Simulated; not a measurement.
RbH (rock salt, space group No. 225), PBE in a plane-wave PAW code, all energies at zero smearing, with the estimated change up to a 700 eV cutoff added, with one set of potentials and settings (totals compare only within such a set). Cell of 2 atoms (1 Rb, 1 H): -3283.544 eV.

```tsv
element	reference phase	E (eV/atom)
Rb	Cmcm, 2 atoms in the cell	-3267.3525
H	Cmce, 4 atoms in the cell	-15.8838
```

Formation energy per atom, worked out: (-3283.544 − 1×(-3267.3525) − 1×(-15.8838))/2 = -0.154 eV/atom (-15 kJ per mol of atoms), at 0 K, without zero-point energy or fitted corrections.

Measured, for comparison: ΔH_f (eV/atom) -0.27 [room temperature; 298 K; as given in Amanda Wang, Ryan Kingsbury, Matthew McDermott et al., Scientific Reports (2021), doi:10.1038/s41598-021-94550-5] against -0.15. The calculation is for a static lattice.

Space group Fm-3m (rock salt). The workflow started from a Materials Project entry (that database holds measured and hypothetical structures alike); the Crystallography Open Database files this formula in space group No. 225, but the cells were not matched. Whether it is the stable phase at ambient conditions was not checked. The PBE relaxation kept the symmetry of its start; whether a distortion lowers the energy is not shown. The references are the lowest solids computed at this level, not always the standard phases (solids in place of the gases).

Potentials: the later of the program's two PAW sets.
